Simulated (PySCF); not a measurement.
# Sulfuryl chloride (SCl2O2): electronic excitations at several levels of theory

Aim: compute the electronic excitations of Sulfuryl chloride (SCl2O2) (`O=S(=O)(Cl)Cl`) at several levels, and see how far they spread and what each costs.

The runs use PySCF 2.14.0, with density-fitted response routines of our own; the level of theory stands in each step. All values are computed, except where a source is named. Atoms are numbered from 0 throughout.

**Experimental background.**

From NIST CCCBDB Release 22 (SRD 101), experimental dipoles, for the gas: dipole moment 1.81 D.

How close the calculation comes is told below.

## 1. The starting structure

5 atoms, charge 0, multiplicity 1; geometry from: GFN2-xTB. The atoms were then displaced at random by about 0.01 Å, so the start is not that level's minimum.

Bonds of the start (Å): O0–S1 1.42, S1–O2 1.41, S1–Cl3 2.07, S1–Cl4 2.04.

## 2. Relaxing the molecule at PBE0-D3(BJ)/def2-SVP

The job: settings as JSON, then the geometry in Å.

```
{"job": {"xc": "PBE0", "basis": "def2-SVP", "d3": "d3bj", "grid": 1, "shake": 0.01, "kind": "geom"}, "charge": 0, "multiplicity": 1}
O      0.023300    -0.996750    -1.205540
S     -0.009280    -0.241330     0.000970
O     -0.060050    -0.905960     1.245280
Cl     1.632120     1.026730    -0.006620
Cl    -1.552510     1.083340    -0.071990
```

Command:

```sh
OMP_NUM_THREADS=1 python probes_run.py task.json out
```

One launch serves the whole session: the jobs run in the order shown.

Output:

```text
step   0  E = -1467.83240180  max force = 0.038923
step   1  E = -1467.83028678  max force = 0.022319
step   2  E = -1467.83429612  max force = 0.009437
step   3  E = -1467.83490704  max force = 0.001688
step   4  E = -1467.83492076  max force = 0.000428
step   5  E = -1467.83492130  max force = 0.000357
optimisation converged
```

Wall time 15 s (1 thread of Arm Neoverse V1, shared host); peak memory 0.36 GiB.

Relaxation path: (the energy doesn't fall at every step)

```
step  energy from step 0 (eV)  largest force component (eV/Å)
   0                   0.0000                          2.0015
   1                   0.0576                          1.1477
   2                  -0.0515                          0.4853
   3                  -0.0682                          0.0868
   4                  -0.0685                          0.0220
   5                  -0.0686                          0.0184
```

Close pairs (by a distance rule), those that changed most:

```
  bond  before (Å)  after (Å)  change (Å)
 S1–O2       1.412      1.436      +0.024
S1–Cl3       2.074      2.053      -0.022
S1–Cl4       2.035      2.054      +0.019
 O0–S1       1.424      1.436      +0.012
```

The end geometry stands in the next job.

```
                         at the end point                value
  point group (found at 0.08 Å tolerance)                  C2v
rotational constants (GHz, main isotopes)  3.334, 2.270, 1.859
                        dipole moment (D)                 1.49
```

## 3. Excited states and response: PBE0/def2-SVP

The job: settings as JSON, then the geometry in Å.

```
{"job": {"kind": "uv", "xc": "PBE0", "basis": "def2-SVP"}, "charge": 0, "multiplicity": 1}
O      1.161947    -0.114750    -1.121139
S      0.284830    -0.081201     0.015454
O      0.671032    -0.520137     1.326749
Cl    -0.455058     1.825854     0.186159
Cl    -1.444592    -1.066933    -0.491661
```

Level: TDDFT PBE0/def2-SVP, vertical, gas phase, core orbitals frozen in the response.

Output:

```text
coarse grid: 7048 points
cycle   1  E = -1467.3961120993  dE =  1.412e+00  |g| = 1.168e+00  |ddm| = 2.965e+00
cycle   2  E = -1466.4237811260  dE =  9.723e-01  |g| = 2.527e+00  |ddm| = 3.112e+00
cycle   3  E = -1467.6608388951  dE = -1.237e+00  |g| = 2.064e-01  |ddm| = 2.266e+00
cycle   4  E = -1467.6691932202  dE = -8.354e-03  |g| = 1.254e-01  |ddm| = 4.193e-01
cycle   5  E = -1467.6732582131  dE = -4.065e-03  |g| = 1.384e-02  |ddm| = 1.414e-01
cycle   6  E = -1467.6733042559  dE = -4.604e-05  |g| = 2.483e-03  |ddm| = 1.716e-02
cycle   7  E = -1467.6733060243  dE = -1.768e-06  |g| = 3.695e-04  |ddm| = 3.500e-03
final grid: 57656 points
cycle   8  E = -1467.8293482958  dE = -6.671e-06  |g| = 6.739e-03  |ddm| = 1.862e-02
cycle   9  E = -1467.8293268916  dE =  2.140e-05  |g| = 1.177e-02  |ddm| = 1.845e-02
cycle  10  E = -1467.8293584509  dE = -3.156e-05  |g| = 1.155e-03  |ddm| = 1.232e-02
cycle  11  E = -1467.8293587055  dE = -2.546e-07  |g| = 2.447e-04  |ddm| = 1.187e-03
cycle  12  E = -1467.8293587220  dE = -1.649e-08  |g| = 3.629e-05  |ddm| = 3.291e-04
cycle  13  E = -1467.8293587222  dE = -1.710e-10  |g| = 3.056e-05  |ddm| = 5.609e-05
converged SCF energy = -1467.8293587222

Static polarisability (au): isotropic 41.666, principal 33.128 41.380 50.489

Singlet excitations
state   eV       nm        f      main configurations
  1   4.8710    254.5   0.00000   H-1->L 0.99
  2   4.8957    253.3   0.00118   H->L 0.99
  3   4.9134    252.3   0.00004   H-2->L 0.99
  4   6.1508    201.6   0.00231   H-4->L 0.84, H-6->L 0.13
  5   6.3885    194.1   0.00012   H-5->L 0.98
  6   6.5066    190.6   0.00000   H-7->L 0.92
  7   6.5778    188.5   0.18864   H-3->L 0.91
  8   6.8052    182.2   0.02719   H-6->L 0.63, H-2->L+1 0.17, H-4->L 0.13
  9   6.9089    179.5   0.00000   H->L+1 0.89
 10   7.3856    167.9   0.00621   H-1->L+1 0.93

Triplet excitations (Tamm-Dancoff, eV): 4.3109 4.3438 4.3582 5.0298
```

Wall time 4.7 s (1 thread of Arm Neoverse V1, shared host); peak memory 0.41 GiB.

The orbitals next to the gap, with their largest atomic shares:

```
orbital      eV                        atoms
 HOMO−3  -10.74  Cl4 26 %, Cl3 26 %, O0 20 %
 HOMO−2   -9.88   Cl4 46 %, Cl3 46 %, O0 5 %
 HOMO−1   -9.85  Cl3 36 %, Cl4 33 %, O2 16 %
   HOMO   -9.81   O2 27 %, O0 26 %, Cl4 24 %
   LUMO   -3.30  S1 33 %, Cl4 27 %, Cl3 26 %
 LUMO+1   -1.07  S1 45 %, Cl3 14 %, Cl4 14 %
 LUMO+2    1.12    S1 58 %, O0 17 %, O2 17 %
```

With each of the 10 states as a Gaussian band of 0.4 eV half-width at 1/e, the curve within the window shown has maxima at 188 nm (ε 8,500) L/(mol cm). Beyond the last state computed it falls off for lack of states. The curve at chosen wavelengths:

| nm | ε (L/mol/cm) |
| --- | --- |
| 161 | 155 |
| 166 | 386 |
| 171 | 1068 |
| 176 | 3022 |
| 181 | 6143 |
| 187 | 8478 |
| 192 | 7414 |
| 197 | 4733 |
| 202 | 2317 |
| 207 | 916 |
| 212 | 308 |
| 217 | 94 |
| 222 | 29 |
| 228 | 14 |
| 233 | 18 |
| 238 | 28 |
| 243 | 39 |
| 248 | 47 |
| 253 | 49 |
| 258 | 47 |
| 263 | 40 |
| 269 | 29 |
| 274 | 20 |
| 279 | 13 |
| 284 | 8 |
| 289 | 5 |

Further results of this job:

```
           property  computed  measured
  dipole moment (D)      1.49      1.81
polarisability (Å³)      6.17         –
 HOMO–LUMO gap (eV)      6.51         –
      −ε(HOMO) (eV)      9.81         –
```

Measured: gas; NIST CCCBDB Release 22 (SRD 101), experimental dipoles.

## 4. TDDFT and polarisability: PBE0/def2-TZVP

The job: settings as JSON, then the geometry in Å.

```
{"job": {"kind": "uv", "xc": "PBE0", "basis": "def2-TZVP"}, "charge": 0, "multiplicity": 1}
O      1.161947    -0.114750    -1.121139
S      0.284830    -0.081201     0.015454
O      0.671032    -0.520137     1.326749
Cl    -0.455058     1.825854     0.186159
Cl    -1.444592    -1.066933    -0.491661
```

With the program's defaults for keys left out, this is: TDDFT PBE0/def2-TZVP, vertical, gas phase, core orbitals frozen in the response.

Output:

```text
coarse grid: 7048 points
cycle   1  E = -1468.2958495842  dE =  1.353e+00  |g| = 1.130e+00  |ddm| = 2.428e+00
cycle   2  E = -1467.3573696309  dE =  9.385e-01  |g| = 2.552e+00  |ddm| = 2.027e+00
cycle   3  E = -1468.5218696009  dE = -1.164e+00  |g| = 1.519e-01  |ddm| = 1.476e+00
cycle   4  E = -1468.5241824331  dE = -2.313e-03  |g| = 1.291e-01  |ddm| = 2.357e-01
cycle   5  E = -1468.5280168559  dE = -3.834e-03  |g| = 2.027e-02  |ddm| = 9.992e-02
cycle   6  E = -1468.5281082021  dE = -9.135e-05  |g| = 4.938e-03  |ddm| = 1.706e-02
cycle   7  E = -1468.5281143161  dE = -6.114e-06  |g| = 6.268e-04  |ddm| = 3.913e-03
final grid: 57656 points
cycle   8  E = -1468.5324207559  dE = -1.579e-05  |g| = 7.888e-03  |ddm| = 1.441e-02
cycle   9  E = -1468.5323992256  dE =  2.153e-05  |g| = 1.232e-02  |ddm| = 1.261e-02
cycle  10  E = -1468.5324302567  dE = -3.103e-05  |g| = 1.870e-03  |ddm| = 9.093e-03
cycle  11  E = -1468.5324307914  dE = -5.347e-07  |g| = 5.644e-04  |ddm| = 1.170e-03
cycle  12  E = -1468.5324308678  dE = -7.639e-08  |g| = 8.555e-05  |ddm| = 4.287e-04
cycle  13  E = -1468.5324308692  dE = -1.395e-09  |g| = 2.414e-05  |ddm| = 5.859e-05
cycle  14  E = -1468.5324308692  dE = -6.980e-11  |g| = 1.623e-05  |ddm| = 2.121e-05
converged SCF energy = -1468.5324308692

Static polarisability (au): isotropic 50.063, principal 40.733 49.716 59.739

Singlet excitations
state   eV       nm        f      main configurations
  1   4.9288    251.6   0.00001   H-1->L 0.98
  2   4.9428    250.8   0.00148   H->L 0.98
  3   4.9569    250.1   0.00025   H-2->L 0.99
  4   6.2124    199.6   0.00407   H-4->L 0.84, H-6->L 0.13
  5   6.4743    191.5   0.17927   H-3->L 0.93
  6   6.4850    191.2   0.00040   H-5->L 0.98
  7   6.5915    188.1   0.00000   H-7->L 0.94
  8   6.8311    181.5   0.02873   H-6->L 0.68, H-4->L 0.14, H-2->L+1 0.12
  9   7.0307    176.3   0.00000   H->L+1 0.91
 10   7.4308    166.9   0.00772   H-1->L+1 0.91

Triplet excitations (Tamm-Dancoff, eV): 4.3565 4.3984 4.4341 5.1037
```

It took 16 s on 1 thread of Arm Neoverse V1, shared host; peak memory 0.71 GiB.

This run: HOMO -9.92 eV, LUMO -3.35 eV; lowest singlet 4.93 eV.

## 5. Excited states and response: PBE0/aug-cc-pVDZ

The job: settings as JSON, then the geometry in Å.

```
{"job": {"kind": "uv", "xc": "PBE0", "basis": "aug-cc-pVDZ"}, "charge": 0, "multiplicity": 1}
O      1.161947    -0.114750    -1.121139
S      0.284830    -0.081201     0.015454
O      0.671032    -0.520137     1.326749
Cl    -0.455058     1.825854     0.186159
Cl    -1.444592    -1.066933    -0.491661
```

Level: TDDFT PBE0/aug-cc-pVDZ, vertical, gas phase, core orbitals frozen in the response.

Output:

```text
coarse grid: 7048 points
cycle   1  E = -1468.1511358581  dE =  1.457e+00  |g| = 1.092e+00  |ddm| = 4.161e+00
cycle   2  E = -1467.2955057887  dE =  8.556e-01  |g| = 2.365e+00  |ddm| = 4.674e+00
cycle   3  E = -1468.3789229851  dE = -1.083e+00  |g| = 2.054e-01  |ddm| = 3.277e+00
cycle   4  E = -1468.3878256836  dE = -8.903e-03  |g| = 1.137e-01  |ddm| = 5.580e-01
cycle   5  E = -1468.3912383539  dE = -3.413e-03  |g| = 1.770e-02  |ddm| = 1.816e-01
cycle   6  E = -1468.3913225237  dE = -8.417e-05  |g| = 2.606e-03  |ddm| = 3.096e-02
cycle   7  E = -1468.3913245083  dE = -1.985e-06  |g| = 5.686e-04  |ddm| = 4.274e-03
final grid: 57656 points
cycle   8  E = -1468.4106722395  dE = -5.213e-06  |g| = 5.274e-03  |ddm| = 4.065e-02
cycle   9  E = -1468.4106572168  dE =  1.502e-05  |g| = 9.504e-03  |ddm| = 2.161e-02
cycle  10  E = -1468.4106786525  dE = -2.144e-05  |g| = 9.276e-04  |ddm| = 1.380e-02
cycle  11  E = -1468.4106788093  dE = -1.568e-07  |g| = 2.317e-04  |ddm| = 1.670e-03
cycle  12  E = -1468.4106788236  dE = -1.430e-08  |g| = 5.966e-05  |ddm| = 3.548e-04
cycle  13  E = -1468.4106788239  dE = -3.711e-10  |g| = 4.565e-05  |ddm| = 1.107e-04
cycle  14  E = -1468.4106788243  dE = -4.145e-10  |g| = 5.488e-06  |ddm| = 5.574e-05
converged SCF energy = -1468.4106788243

Static polarisability (au): isotropic 57.854, principal 48.754 57.332 67.478

Singlet excitations
state   eV       nm        f      main configurations
  1   4.7537    260.8   0.00000   H-1->L 0.99
  2   4.7892    258.9   0.00031   H-2->L 0.99
  3   4.7934    258.7   0.00193   H->L 0.98
  4   6.0300    205.6   0.00451   H-4->L 0.82, H-6->L 0.14
  5   6.2692    197.8   0.00023   H-5->L 0.97
  6   6.3168    196.3   0.18063   H-3->L 0.93
  7   6.4093    193.4   0.00000   H-7->L 0.91, H->L+1 0.09
  8   6.6409    186.7   0.02535   H-6->L 0.63, H-2->L+1 0.17, H-4->L 0.14
  9   6.7611    183.4   0.00000   H->L+1 0.87, H-7->L 0.09
 10   7.1568    173.2   0.00903   H-1->L+1 0.92

Triplet excitations (Tamm-Dancoff, eV): 4.2133 4.2438 4.2841 4.9460
```

Wall time 12 s (1 thread of Arm Neoverse V1, shared host); peak memory 0.55 GiB.

Key values: HOMO -9.96 eV, LUMO -3.57 eV; lowest singlet 4.75 eV.

## 6. TDDFT and polarisability: PBE0/aug-cc-pVTZ

The job: settings as JSON, then the geometry in Å.

```
{"job": {"kind": "uv", "xc": "PBE0", "basis": "aug-cc-pVTZ"}, "charge": 0, "multiplicity": 1}
O      1.161947    -0.114750    -1.121139
S      0.284830    -0.081201     0.015454
O      0.671032    -0.520137     1.326749
Cl    -0.455058     1.825854     0.186159
Cl    -1.444592    -1.066933    -0.491661
```

Method: TDDFT PBE0/aug-cc-pVTZ, vertical, gas phase, core orbitals frozen in the response.

Output:

```text
coarse grid: 7048 points
cycle   1  E = -1468.2757849771  dE =  1.392e+00  |g| = 1.133e+00  |ddm| = 3.720e+00
cycle   2  E = -1467.3592081235  dE =  9.166e-01  |g| = 2.508e+00  |ddm| = 3.340e+00
cycle   3  E = -1468.5039894183  dE = -1.145e+00  |g| = 1.795e-01  |ddm| = 2.381e+00
cycle   4  E = -1468.5087313151  dE = -4.742e-03  |g| = 1.302e-01  |ddm| = 3.888e-01
cycle   5  E = -1468.5127734828  dE = -4.042e-03  |g| = 2.131e-02  |ddm| = 1.622e-01
cycle   6  E = -1468.5128812514  dE = -1.078e-04  |g| = 4.438e-03  |ddm| = 2.522e-02
cycle   7  E = -1468.5128865079  dE = -5.257e-06  |g| = 7.767e-04  |ddm| = 5.996e-03
final grid: 57656 points
cycle   8  E = -1468.5276991421  dE = -1.506e-05  |g| = 7.574e-03  |ddm| = 4.569e-02
cycle   9  E = -1468.5276749321  dE =  2.421e-05  |g| = 1.282e-02  |ddm| = 2.308e-02
cycle  10  E = -1468.5277095114  dE = -3.458e-05  |g| = 1.508e-03  |ddm| = 1.560e-02
cycle  11  E = -1468.5277098593  dE = -3.479e-07  |g| = 4.909e-04  |ddm| = 1.575e-03
cycle  12  E = -1468.5277099187  dE = -5.944e-08  |g| = 8.842e-05  |ddm| = 5.928e-04
cycle  13  E = -1468.5277099198  dE = -1.072e-09  |g| = 5.359e-05  |ddm| = 1.200e-04
cycle  14  E = -1468.5277099203  dE = -5.107e-10  |g| = 1.014e-05  |ddm| = 5.787e-05
converged SCF energy = -1468.5277099203

Static polarisability (au): isotropic 58.549, principal 49.469 57.988 68.190

Singlet excitations
state   eV       nm        f      main configurations
  1   4.8723    254.5   0.00000   H-1->L 0.99
  2   4.8967    253.2   0.00167   H->L 0.98
  3   4.8996    253.0   0.00028   H-2->L 0.99
  4   6.1384    202.0   0.00438   H-4->L 0.81, H-6->L 0.15
  5   6.3826    194.3   0.17611   H-3->L 0.93
  6   6.3933    193.9   0.00035   H-5->L 0.97
  7   6.5069    190.5   0.00000   H-7->L 0.93
  8   6.7269    184.3   0.02730   H-6->L 0.64, H-4->L 0.16, H-2->L+1 0.14
  9   6.9030    179.6   0.00000   H->L+1 0.90
 10   7.2861    170.2   0.00785   H-1->L+1 0.92

Triplet excitations (Tamm-Dancoff, eV): 4.3127 4.3551 4.3935 5.0282
```

It took 33 s on 1 thread of Arm Neoverse V1, shared host; peak memory 0.84 GiB.

In short: HOMO -9.97 eV, LUMO -3.46 eV; lowest singlet 4.87 eV.

## 7. TDDFT and polarisability: PBE0/def2-TZVPD

The job: settings as JSON, then the geometry in Å.

```
{"job": {"kind": "uv", "xc": "PBE0", "basis": "def2-TZVPD"}, "charge": 0, "multiplicity": 1}
O      1.161947    -0.114750    -1.121139
S      0.284830    -0.081201     0.015454
O      0.671032    -0.520137     1.326749
Cl    -0.455058     1.825854     0.186159
Cl    -1.444592    -1.066933    -0.491661
```

Method: TDDFT PBE0/def2-TZVPD, vertical, gas phase, core orbitals frozen in the response.

Output:

```text
coarse grid: 7048 points
cycle   1  E = -1468.2984806493  dE =  1.358e+00  |g| = 1.131e+00  |ddm| = 2.223e+00
cycle   2  E = -1467.3516234779  dE =  9.469e-01  |g| = 2.559e+00  |ddm| = 2.097e+00
cycle   3  E = -1468.5240151799  dE = -1.172e+00  |g| = 1.567e-01  |ddm| = 1.523e+00
cycle   4  E = -1468.5265998041  dE = -2.585e-03  |g| = 1.316e-01  |ddm| = 2.334e-01
cycle   5  E = -1468.5306101280  dE = -4.010e-03  |g| = 2.094e-02  |ddm| = 9.870e-02
cycle   6  E = -1468.5307082469  dE = -9.812e-05  |g| = 5.145e-03  |ddm| = 1.722e-02
cycle   7  E = -1468.5307148889  dE = -6.642e-06  |g| = 6.699e-04  |ddm| = 3.965e-03
final grid: 57656 points
cycle   8  E = -1468.5350117809  dE = -1.610e-05  |g| = 7.894e-03  |ddm| = 2.230e-02
cycle   9  E = -1468.5349895374  dE =  2.224e-05  |g| = 1.244e-02  |ddm| = 1.242e-02
cycle  10  E = -1468.5350213129  dE = -3.178e-05  |g| = 1.882e-03  |ddm| = 8.873e-03
cycle  11  E = -1468.5350218586  dE = -5.457e-07  |g| = 5.673e-04  |ddm| = 1.231e-03
cycle  12  E = -1468.5350219360  dE = -7.740e-08  |g| = 8.543e-05  |ddm| = 4.225e-04
cycle  13  E = -1468.5350219374  dE = -1.415e-09  |g| = 2.181e-05  |ddm| = 6.018e-05
cycle  14  E = -1468.5350219375  dE = -5.525e-11  |g| = 1.537e-05  |ddm| = 2.020e-05
converged SCF energy = -1468.5350219375

Static polarisability (au): isotropic 58.585, principal 49.605 57.929 68.222

Singlet excitations
state   eV       nm        f      main configurations
  1   4.8942    253.3   0.00001   H-1->L 0.98
  2   4.9130    252.4   0.00149   H->L 0.98
  3   4.9170    252.2   0.00032   H-2->L 0.99
  4   6.1680    201.0   0.00399   H-4->L 0.84, H-6->L 0.12
  5   6.4167    193.2   0.16997   H-3->L 0.93
  6   6.4543    192.1   0.00040   H-5->L 0.97
  7   6.5624    188.9   0.00000   H-7->L 0.92
  8   6.7909    182.6   0.02629   H-6->L 0.67, H-2->L+1 0.14, H-4->L 0.14
  9   6.9501    178.4   0.00000   H->L+1 0.89
 10   7.3138    169.5   0.00678   H-1->L+1 0.90

Triplet excitations (Tamm-Dancoff, eV): 4.3221 4.3680 4.4089 5.0823
```

It took 26 s on 1 thread of Arm Neoverse V1, shared host; peak memory 0.79 GiB.

This run: HOMO -9.96 eV, LUMO -3.43 eV; lowest singlet 4.89 eV.

## 8. TDDFT and polarisability: PBE0/6-31+G*

The job: settings as JSON, then the geometry in Å.

```
{"job": {"kind": "uv", "xc": "PBE0", "basis": "6-31+G*"}, "charge": 0, "multiplicity": 1}
O      1.161947    -0.114750    -1.121139
S      0.284830    -0.081201     0.015454
O      0.671032    -0.520137     1.326749
Cl    -0.455058     1.825854     0.186159
Cl    -1.444592    -1.066933    -0.491661
```

Method: TDDFT PBE0/6-31+G*, vertical, gas phase, core orbitals frozen in the response.

Output:

```text
coarse grid: 7048 points
cycle   1  E = -1468.1317218651  dE =  1.450e+00  |g| = 1.086e+00  |ddm| = 3.260e+00
cycle   2  E = -1467.3194776252  dE =  8.122e-01  |g| = 2.318e+00  |ddm| = 3.896e+00
cycle   3  E = -1468.3610024441  dE = -1.042e+00  |g| = 2.064e-01  |ddm| = 2.849e+00
cycle   4  E = -1468.3708558606  dE = -9.853e-03  |g| = 1.069e-01  |ddm| = 5.340e-01
cycle   5  E = -1468.3739091870  dE = -3.053e-03  |g| = 1.246e-02  |ddm| = 1.660e-01
cycle   6  E = -1468.3739512388  dE = -4.205e-05  |g| = 1.929e-03  |ddm| = 2.670e-02
cycle   7  E = -1468.3739523139  dE = -1.075e-06  |g| = 3.298e-04  |ddm| = 4.666e-03
final grid: 57656 points
cycle   8  E = -1468.3155820395  dE = -4.787e-06  |g| = 5.357e-03  |ddm| = 2.471e-02
cycle   9  E = -1468.3155674512  dE =  1.459e-05  |g| = 9.355e-03  |ddm| = 1.985e-02
cycle  10  E = -1468.3155891100  dE = -2.166e-05  |g| = 1.065e-03  |ddm| = 1.311e-02
cycle  11  E = -1468.3155893277  dE = -2.177e-07  |g| = 1.854e-04  |ddm| = 1.324e-03
cycle  12  E = -1468.3155893371  dE = -9.453e-09  |g| = 4.126e-05  |ddm| = 4.268e-04
cycle  13  E = -1468.3155893373  dE = -1.435e-10  |g| = 3.609e-05  |ddm| = 8.251e-05
cycle  14  E = -1468.3155893375  dE = -2.590e-10  |g| = 6.546e-06  |ddm| = 4.057e-05
converged SCF energy = -1468.3155893375

Static polarisability (au): isotropic 51.132, principal 41.910 50.938 60.548

Singlet excitations
state   eV       nm        f      main configurations
  1   4.7057    263.5   0.00000   H-1->L 0.99
  2   4.7304    262.1   0.00002   H-2->L 0.99
  3   4.7354    261.8   0.00139   H->L 0.99
  4   5.9595    208.0   0.00231   H-4->L 0.88, H-6->L 0.09
  5   6.2596    198.1   0.00006   H-5->L 0.98
  6   6.3383    195.6   0.00000   H-7->L 0.93
  7   6.3485    195.3   0.21374   H-3->L 0.92
  8   6.6419    186.7   0.03208   H-6->L 0.67, H-2->L+1 0.16, H-4->L 0.10
  9   6.7441    183.8   0.00000   H->L+1 0.90
 10   7.1448    173.5   0.00717   H-1->L+1 0.93

Triplet excitations (Tamm-Dancoff, eV): 4.1472 4.1838 4.2211 4.9154
```

Run time: 6.3 s. Hardware: 1 thread of Arm Neoverse V1, shared host; peak memory 0.47 GiB.

This run: HOMO -10.07 eV, LUMO -3.74 eV; lowest singlet 4.71 eV.

## 9. Run by run: electronic excitations

Excitations and ground-state properties, with basis size and wall time:

```
             run  lowest singlet (eV)  brightest (eV)      f  gap (eV)  α (Å³)  μ (D)  functions   time
   PBE0/def2-SVP                 4.87            6.58  0.189      6.51    6.17   1.49         82  4.7 s
  PBE0/def2-TZVP                 4.93            6.47  0.179      6.57    7.42   1.71        173   16 s
PBE0/aug-cc-pVDZ                 4.75            6.32  0.181      6.39    8.57   1.60        127   12 s
PBE0/aug-cc-pVTZ                 4.87            6.38  0.176      6.51    8.68   1.68        242   33 s
 PBE0/def2-TZVPD                 4.89            6.42  0.170      6.53    8.68   1.70        218   26 s
    PBE0/6-31+G*                 4.71            6.35  0.214      6.33    7.58   1.55        102  6.3 s
```

Measured dipole: 1.81 D (gas; NIST CCCBDB Release 22 (SRD 101), experimental dipoles).

## 10. What came out

| quantity | value |
| --- | --- |
| point group | C2v |
| rotational constants (main isotopes) | 3.33, 2.27, 1.86 GHz |
| lowest singlet (PBE0/def2-SVP) | 4.87 eV (255 nm), f = 0.000 |
| brightest single state of those computed | state 7, 6.58 eV, f = 0.189 |
| lowest triplet | 4.31 eV |
| range of the lowest singlet | 4.71 to 4.93 eV |

**Reading.** Single values in the summary come from the first run of each kind that ended normally (PBE0/def2-SVP), which need not be the best level. The optimisation took 5 steps and gained 0.069 eV; among the close pairs (by a distance rule), S1–O2 changed most, from 1.412 to 1.436 Å. The lowest singlet, at 4.87 eV, is HOMO−1→LUMO 0.99 and is dark; of the 10 states computed, the strongest absorption comes from state 7 at 6.58 eV. The lowest triplet lies 0.56 eV below the lowest singlet (triplets in Tamm-Dancoff, singlets in full TDDFT). The basis of PBE0/def2-SVP has no diffuse functions, so Rydberg states are missing and the high states are unreliable. The dipole moment, 1.49 D, compares with 1.81 D measured (one conformer here). The lowest singlet runs from 4.71 eV (PBE0/6-31+G*) to 4.93 eV (PBE0/def2-TZVP), while the orbital gap spans 6.33 to 6.57 eV. The lowest state need not be the same one in every run. For the measured dipole, PBE0/def2-TZVP misses least (0.10 D, 16 s) and PBE0/def2-SVP most (0.32 D, 4.7 s). One molecule ranks no method: errors cancel, and vibration and temperature are missing from all runs.
